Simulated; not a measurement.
# B2H (quartet): wB97M-V, HSE06 over a scan of the distance B1–H3, 6-31G, part 2 of 3

Gaussian basis; 6-31G, all electrons in the functionals. Earlier steps stand in the parts before.

## 8. wB97M-V, 1.907 Å

Input file in.yaml:

```yaml
crystal:
  periodic: [false, false, false]
  atoms:
    - {symbol: B, position_ang: [0.000000, 0.000000, -0.128858]}
    - {symbol: B, position_ang: [0.000000, 0.000000, -1.649285]}
    - {symbol: H, position_ang: [0.000000, 0.000000, 1.778142]}
basis:
  gaussian: {orbitals: 6-31G}
magnetization: {spin_polarized: true, initial_magnetization: 3}
hamiltonian: {xc: {name: wB97M-V}}
output: {orbitals: {seedname: orbitals}}
```

The run is started by

```
> dft run in.yaml --threads 1 --pin off --events-out ev --progress --plain --max-ram 2393MiB
```

Standard output, cut to the lines that bear on the results:

```text
Functional definition: wB97M-V
  name "wB97M-V"
  cite "Mardirossian & Head-Gordon, J. Chem. Phys. 144, 214110 (2016) doi:10.1063/1.4952647"
  cite "Becke, J. Chem. Phys. 107, 8554 (1997) doi:10.1063/1.475007"
  cite "Vydrov & Van Voorhis, J. Chem. Phys. 133, 244103 (2010) doi:10.1063/1.3521275"
  # Of w^i u^j: cxij and so on, Table III.
[...]
  gx(w, u) = 1 - cx + cx01*u + cx10*w
[...]
284 factors; integrals over basis functions are off by at most 1.9e-4 eV
91 factors; integrals over basis functions are off by at most 1.1e-5 eV
[...]
mean field -1359.26567320 eV, -49.9520921468 hartree, gradient 6.4e-5 eV, S^2 3.764640; 0 other end points of the search recorded, 0 dependent functions left out
reference -1359.26569871 eV, -49.9520930843 hartree; 7, 4 occupied and 13, 16 virtual orbitals, 284 factors
Total energy: -1359.26569871 eV, -49.9520930843 hartree
```

It took 2.5 s on 1 thread of Intel Xeon at 2.50GHz, shared host.

From the report: ⟨S²⟩ of the determinant 3.765 (pure quartet: 3.75).

From 1.178 Å: +60.9 kcal/mol.

## 9. wB97M-V, 2.190 Å

Input file in.yaml:

```yaml
crystal:
  periodic: [false, false, false]
  atoms:
    - {symbol: B, position_ang: [0.000000, 0.000000, -0.223191]}
    - {symbol: B, position_ang: [0.000000, 0.000000, -1.743618]}
    - {symbol: H, position_ang: [0.000000, 0.000000, 1.966809]}
basis:
  gaussian: {orbitals: 6-31G}
magnetization: {spin_polarized: true, initial_magnetization: 3}
hamiltonian: {xc: {name: wB97M-V}}
output: {orbitals: {seedname: orbitals}}
```

Same command.

Standard output, cut to the lines that bear on the results:

```text
Functional definition: wB97M-V
  name "wB97M-V"
  cite "Mardirossian & Head-Gordon, J. Chem. Phys. 144, 214110 (2016) doi:10.1063/1.4952647"
  cite "Becke, J. Chem. Phys. 107, 8554 (1997) doi:10.1063/1.475007"
  cite "Vydrov & Van Voorhis, J. Chem. Phys. 133, 244103 (2010) doi:10.1063/1.3521275"
  # Of w^i u^j: cxij and so on, Table III.
[...]
  gx(w, u) = 1 - cx + cx01*u + cx10*w
[...]
284 factors; integrals over basis functions are off by at most 1.5e-4 eV
91 factors; integrals over basis functions are off by at most 1.4e-5 eV
[...]
mean field -1358.17608334 eV, -49.9120504581 hartree, gradient 9.7e-6 eV, S^2 3.914842; 2 other end points of the search recorded, 0 dependent functions left out
reference -1358.17610928 eV, -49.9120514113 hartree; 7, 4 occupied and 13, 16 virtual orbitals, 284 factors
Total energy: -1358.17610928 eV, -49.9120514113 hartree
```

It took 3 s on 1 thread of Intel Xeon at 2.50GHz, shared host.

From the report: ⟨S²⟩ of the determinant 3.915 (pure quartet: 3.75).

From 1.178 Å: +86.0 kcal/mol.

## 10. wB97M-V, 2.629 Å

Input file in.yaml:

```yaml
crystal:
  periodic: [false, false, false]
  atoms:
    - {symbol: B, position_ang: [0.000000, 0.000000, -0.369524]}
    - {symbol: B, position_ang: [0.000000, 0.000000, -1.889951]}
    - {symbol: H, position_ang: [0.000000, 0.000000, 2.259476]}
basis:
  gaussian: {orbitals: 6-31G}
magnetization: {spin_polarized: true, initial_magnetization: 3}
hamiltonian: {xc: {name: wB97M-V}}
output: {orbitals: {seedname: orbitals}}
```

The command is unchanged.

Standard output, cut to the lines that bear on the results:

```text
Functional definition: wB97M-V
  name "wB97M-V"
  cite "Mardirossian & Head-Gordon, J. Chem. Phys. 144, 214110 (2016) doi:10.1063/1.4952647"
  cite "Becke, J. Chem. Phys. 107, 8554 (1997) doi:10.1063/1.475007"
  cite "Vydrov & Van Voorhis, J. Chem. Phys. 133, 244103 (2010) doi:10.1063/1.3521275"
  # Of w^i u^j: cxij and so on, Table III.
[...]
  gx(w, u) = 1 - cx + cx01*u + cx10*w
[...]
284 factors; integrals over basis functions are off by at most 1.5e-4 eV
91 factors; integrals over basis functions are off by at most 2.2e-5 eV
[...]
mean field -1357.30051660 eV, -49.8798739738 hartree, gradient 1.2e-5 eV, S^2 4.478359; 1 other end points of the search recorded, 0 dependent functions left out
reference -1357.30054346 eV, -49.8798749607 hartree; 7, 4 occupied and 13, 16 virtual orbitals, 284 factors
Total energy: -1357.30054346 eV, -49.8798749607 hartree
```

It took 3.4 s on 1 thread of Intel Xeon at 2.50GHz, shared host.

From the report: ⟨S²⟩ of the determinant 4.478 (pure quartet: 3.75). The determinant is far from a pure spin state, so its energy mixes those of several spin states (harmless only where they are near-degenerate, as at dissociation).

From 1.178 Å: +106.2 kcal/mol.

## 11. wB97M-V, 3.233 Å

Input file in.yaml:

```yaml
crystal:
  periodic: [false, false, false]
  atoms:
    - {symbol: B, position_ang: [0.000000, 0.000000, -0.570858]}
    - {symbol: B, position_ang: [0.000000, 0.000000, -2.091285]}
    - {symbol: H, position_ang: [0.000000, 0.000000, 2.662142]}
basis:
  gaussian: {orbitals: 6-31G}
magnetization: {spin_polarized: true, initial_magnetization: 3}
hamiltonian: {xc: {name: wB97M-V}}
output: {forces: true, orbitals: {seedname: orbitals}}
```

Launched as before.

Standard output:

```text
Functional definition: wB97M-V
  name "wB97M-V"
  cite "Mardirossian & Head-Gordon, J. Chem. Phys. 144, 214110 (2016) doi:10.1063/1.4952647"
  cite "Becke, J. Chem. Phys. 107, 8554 (1997) doi:10.1063/1.475007"
  cite "Vydrov & Van Voorhis, J. Chem. Phys. 133, 244103 (2010) doi:10.1063/1.3521275"
  # Of w^i u^j: cxij and so on, Table III.
  parameter omega = 0.3/bohr
  parameter cx = 0.15
  parameter cx01 = 1.007
  parameter cx10 = 0.259
  parameter css00 = 0.443
  parameter css04 = -1.437
  parameter css10 = -4.535
  parameter css20 = -3.390
  parameter css43 = 4.278
  parameter cos00 = 1.000
  parameter cos10 = 1.358
  parameter cos20 = 2.924
  parameter cos21 = -8.812
  parameter cos60 = -1.390
  parameter cos61 = 9.142
  parameter b = 6.0
  parameter c = 0.01
  gx(w, u) = 1 - cx + cx01*u + cx10*w
  gss(w, u) = css00 + css04*u^4 + css10*w + css20*w^2 + css43*w^4*u^3
  gos(w, u) = cos00 + cos10*w + (cos20 + cos21*u)*w^2 + (cos60 + cos61*u)*w^6
  exchange = spin_sum(e_x_unif_sr(omega)*gx(b97_w, b97_u_x)) + cx*exact_x_sr(omega) + exact_x_lr(omega)
  correlation = spin_sum(e_c_pw_mod_same_spin*gss(b97_w, b97_u_same))
      + integral(e_c_pw_mod_opposite_spin*gos(b97_w_opposite, b97_u_opposite)) + vv10(b, c)
284 factors; integrals over basis functions are off by at most 1.5e-4 eV
91 factors; integrals over basis functions are off by at most 2.6e-5 eV
mean field evaluation 1: about -1356.0723 eV, gradient 4.2e0 eV
mean field evaluation 2: about -1356.3846 eV, gradient 1.7e0 eV
mean field evaluation 4: about -1356.4536 eV, gradient 5.3e-1 eV
mean field evaluation 8: about -1356.4410 eV, gradient 5.3e-2 eV
mean field evaluation 16: about -1356.7667 eV, gradient 1.2e-3 eV
mean field evaluation 32: about -1356.4233 eV, gradient 4.4e0 eV
mean field evaluation 64: about -1356.6830 eV, gradient 2.6e-3 eV
mean field -1357.02325813 eV, -49.8696849127 hartree, gradient 2.5e-5 eV, S^2 4.710163; 3 other end points of the search recorded, 0 dependent functions left out
the calculation of the forces begins
reference -1357.02328587 eV, -49.8696859323 hartree; 7, 4 occupied and 13, 16 virtual orbitals, 284 factors
Total energy: -1357.02328587 eV, -49.8696859323 hartree
Atom 0 at     0.000000     0.000000    -0.570858 Å, force     0.000000    -0.000000     0.424711 eV/Å
Atom 1 at     0.000000     0.000000    -2.091285 Å, force     0.000000     0.000000    -0.283756 eV/Å
Atom 2 at     0.000000     0.000000     2.662142 Å, force     0.000000     0.000000    -0.140956 eV/Å
Dipole moment:    -0.000000     0.000000     0.010517 e Å
```

Wall time 13 s (1 thread of Intel Xeon at 2.50GHz, shared host).

From the report: ⟨S²⟩ of the determinant 4.710 (pure quartet: 3.75). The determinant is far from a pure spin state, so its energy mixes those of several spin states (harmless only where they are near-degenerate, as at dissociation).

From 1.178 Å: +112.6 kcal/mol.

## 12. wB97M-V, 3.995 Å

Input file in.yaml:

```yaml
crystal:
  periodic: [false, false, false]
  atoms:
    - {symbol: B, position_ang: [0.000000, 0.000000, -0.824858]}
    - {symbol: B, position_ang: [0.000000, 0.000000, -2.345285]}
    - {symbol: H, position_ang: [0.000000, 0.000000, 3.170142]}
basis:
  gaussian: {orbitals: 6-31G}
magnetization: {spin_polarized: true, initial_magnetization: 3}
hamiltonian: {xc: {name: wB97M-V}}
output: {forces: true, orbitals: {seedname: orbitals}}
```

Same command.

Standard output:

```text
Functional definition: wB97M-V
  name "wB97M-V"
  cite "Mardirossian & Head-Gordon, J. Chem. Phys. 144, 214110 (2016) doi:10.1063/1.4952647"
  cite "Becke, J. Chem. Phys. 107, 8554 (1997) doi:10.1063/1.475007"
  cite "Vydrov & Van Voorhis, J. Chem. Phys. 133, 244103 (2010) doi:10.1063/1.3521275"
  # Of w^i u^j: cxij and so on, Table III.
  parameter omega = 0.3/bohr
  parameter cx = 0.15
  parameter cx01 = 1.007
  parameter cx10 = 0.259
  parameter css00 = 0.443
  parameter css04 = -1.437
  parameter css10 = -4.535
  parameter css20 = -3.390
  parameter css43 = 4.278
  parameter cos00 = 1.000
  parameter cos10 = 1.358
  parameter cos20 = 2.924
  parameter cos21 = -8.812
  parameter cos60 = -1.390
  parameter cos61 = 9.142
  parameter b = 6.0
  parameter c = 0.01
  gx(w, u) = 1 - cx + cx01*u + cx10*w
  gss(w, u) = css00 + css04*u^4 + css10*w + css20*w^2 + css43*w^4*u^3
  gos(w, u) = cos00 + cos10*w + (cos20 + cos21*u)*w^2 + (cos60 + cos61*u)*w^6
  exchange = spin_sum(e_x_unif_sr(omega)*gx(b97_w, b97_u_x)) + cx*exact_x_sr(omega) + exact_x_lr(omega)
  correlation = spin_sum(e_c_pw_mod_same_spin*gss(b97_w, b97_u_same))
      + integral(e_c_pw_mod_opposite_spin*gos(b97_w_opposite, b97_u_opposite)) + vv10(b, c)
284 factors; integrals over basis functions are off by at most 2.3e-4 eV
91 factors; integrals over basis functions are off by at most 3.3e-5 eV
mean field evaluation 1: about -1356.1838 eV, gradient 4.0e0 eV
mean field evaluation 2: about -1356.4110 eV, gradient 1.2e0 eV
mean field evaluation 4: about -1356.4319 eV, gradient 3.0e-1 eV
mean field evaluation 8: about -1356.4336 eV, gradient 4.6e-2 eV
mean field evaluation 16: about -1356.6591 eV, gradient 1.4e0 eV
mean field evaluation 32: about -1356.7202 eV, gradient 6.2e-2 eV
mean field evaluation 64: about -1356.8526 eV, gradient 2.5e0 eV
mean field -1356.98567450 eV, -49.8683037398 hartree, gradient 2.3e-6 eV, S^2 4.747217; 3 other end points of the search recorded, 0 dependent functions left out
the calculation of the forces begins
reference -1356.98570430 eV, -49.8683048350 hartree; 7, 4 occupied and 13, 16 virtual orbitals, 284 factors
Total energy: -1356.98570430 eV, -49.8683048350 hartree
Atom 0 at     0.000000     0.000000    -0.824858 Å, force    -0.000000     0.000000     0.298347 eV/Å
Atom 1 at     0.000000     0.000000    -2.345285 Å, force     0.000000    -0.000000    -0.281112 eV/Å
Atom 2 at     0.000000     0.000000     3.170142 Å, force     0.000000    -0.000000    -0.017236 eV/Å
Dipole moment:     0.000000    -0.000000     0.005549 e Å
```

Wall time 20 s (1 thread of Intel Xeon at 2.50GHz, shared host).

From the report: ⟨S²⟩ of the determinant 4.747 (pure quartet: 3.75). The determinant is far from a pure spin state, so its energy mixes those of several spin states (harmless only where they are near-degenerate, as at dissociation).

From 1.178 Å: +113.5 kcal/mol.

## 13. HSE06, 0.957 Å

Input file in.yaml:

```yaml
crystal:
  periodic: [false, false, false]
  atoms:
    - {symbol: B, position_ang: [0.000000, 0.000000, 0.187809]}
    - {symbol: B, position_ang: [0.000000, 0.000000, -1.332618]}
    - {symbol: H, position_ang: [0.000000, 0.000000, 1.144809]}
basis:
  gaussian: {orbitals: 6-31G}
magnetization: {spin_polarized: true, initial_magnetization: 3}
hamiltonian: {xc: {name: HSE06}}
```

The command is unchanged.

Standard output, cut to the lines that bear on the results:

```text
Functional definition: HSE06
  name "HSE06"
  cite "Heyd, Scuseria & Ernzerhof, J. Chem. Phys. 118, 8207 (2003) doi:10.1063/1.1564060"
  cite "Krukau, Vydrov, Izmaylov & Scuseria, J. Chem. Phys. 125, 224106 (2006) doi:10.1063/1.2404663"
  cite "Heyd & Scuseria, J. Chem. Phys. 120, 7274 (2004) doi:10.1063/1.1668634"
  cite "Ernzerhof & Perdew, J. Chem. Phys. 109, 3313 (1998) doi:10.1063/1.476928"
[...]
284 factors; integrals over basis functions are off by at most 1.3e-4 eV
37 factors; integrals over basis functions are off by at most 3.7e-7 eV
[...]
mean field -1359.75482232 eV, -49.9700680454 hartree, gradient 3.3e-5 eV, S^2 3.751859; 0 other end points of the search recorded, 0 dependent functions left out
reference -1359.75485010 eV, -49.9700690663 hartree; 7, 4 occupied and 13, 16 virtual orbitals, 284 factors
Total energy: -1359.75485010 eV, -49.9700690663 hartree
```

It took 0.82 s on 1 thread of Intel Xeon at 2.50GHz, shared host.

From the report: ⟨S²⟩ of the determinant 3.752 (pure quartet: 3.75).

## 14. HSE06, 1.060 Å

Input file in.yaml:

```yaml
crystal:
  periodic: [false, false, false]
  atoms:
    - {symbol: B, position_ang: [0.000000, 0.000000, 0.153476]}
    - {symbol: B, position_ang: [0.000000, 0.000000, -1.366951]}
    - {symbol: H, position_ang: [0.000000, 0.000000, 1.213476]}
basis:
  gaussian: {orbitals: 6-31G}
magnetization: {spin_polarized: true, initial_magnetization: 3}
hamiltonian: {xc: {name: HSE06}}
```

Launched as before.

Standard output, cut to the lines that bear on the results:

```text
Functional definition: HSE06
  name "HSE06"
  cite "Heyd, Scuseria & Ernzerhof, J. Chem. Phys. 118, 8207 (2003) doi:10.1063/1.1564060"
  cite "Krukau, Vydrov, Izmaylov & Scuseria, J. Chem. Phys. 125, 224106 (2006) doi:10.1063/1.2404663"
  cite "Heyd & Scuseria, J. Chem. Phys. 120, 7274 (2004) doi:10.1063/1.1668634"
  cite "Ernzerhof & Perdew, J. Chem. Phys. 109, 3313 (1998) doi:10.1063/1.476928"
[...]
284 factors; integrals over basis functions are off by at most 1.8e-4 eV
37 factors; integrals over basis functions are off by at most 3.7e-7 eV
[...]
mean field -1360.51108355 eV, -49.9978601329 hartree, gradient 3.0e-5 eV, S^2 3.752167; 0 other end points of the search recorded, 0 dependent functions left out
reference -1360.51111172 eV, -49.9978611680 hartree; 7, 4 occupied and 13, 16 virtual orbitals, 284 factors
Total energy: -1360.51111172 eV, -49.9978611680 hartree
```

It took 1 s on 1 thread of Intel Xeon at 2.50GHz, shared host.

From the report: ⟨S²⟩ of the determinant 3.752 (pure quartet: 3.75).

(Continued in part 3 of 3.)
